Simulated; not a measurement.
In LDA (plane waves, PAW), BaTe in the rock salt structure (Fm-3m) relaxes to a = 6.866 Å. Ba has 6 nearest neighbours from 3.43 Å (octahedral); Te has 6 nearest neighbours from 3.43 Å (octahedral). Its formation energy from the elements is -1.81 eV/atom, with no fitted shifts.

The Kohn–Sham gap is 1.36 eV (indirect). The valence maximum lies at Γ and the conduction minimum at X (3 equivalent valleys). Electrons at the band edge weigh 0.25, 0.25, 1.3 mₑ (principal values).

An equation-of-state fit gives a bulk modulus of 35.3 GPa. The relaxed-ion elastic constants in GPa are C11 = 87.6, C12 = 9.2, C44 = 11.3. The elastic constants imply a Debye temperature near 181 K. Without the LO–TO term the highest mode at Γ lies at 100 cm^-1.

Measured, for comparison: gap (eV) 3.08 [optical gap; below room temperature; 113 K; as given in M J Lucero, T M Henderson, G E Scuseria, Journal of Physics Condensed Matter (2012), arXiv:1111.4515] against 1.36 (no spin–orbit coupling); a (Å) 7.007 [room temperature; as given in M J Lucero, T M Henderson, G E Scuseria, Journal of Physics Condensed Matter (2012), arXiv:1111.4515] against 6.866. The calculation is for a static lattice.

Symmetry was held in the LDA relaxation; of distortions, only those at the zone centre were tested. The references are the lowest solids computed at this level, not always the standard phases. Spin–orbit coupling is left out wherever it is not named.

Potentials: the later of the program's two PAW sets.
